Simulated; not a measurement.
Results of r²SCAN+SOC (PAW) for zinc-blende MgTe (metastable phase).

Settings: plane-wave cutoff 560 eV, 10×10×10 k mesh, Fermi–Dirac smearing 0.01 eV, PAW data made under PBE.

Properties against volume:

```
V (Å³/atom)  P (GPa)  direct gap at Γ (eV)
-----------  -------  --------------------
31.761          2.63                 3.150
32.437          1.66                 3.046
33.112          0.79                 2.946
33.788          0.00                 2.849
34.464         -0.71                 2.756
35.140         -1.35                 2.666
35.815         -1.93                 2.580
```

A straight line through the gaps at Γ against ln V gives a volume deformation potential dE_g(Γ)/d ln V of -4.7 eV: the gap at Γ widens under compression.

Measured, for comparison: band gap 3.67 eV (2 K, zero-point motion not removed; as tabulated in arXiv:1206.3780).
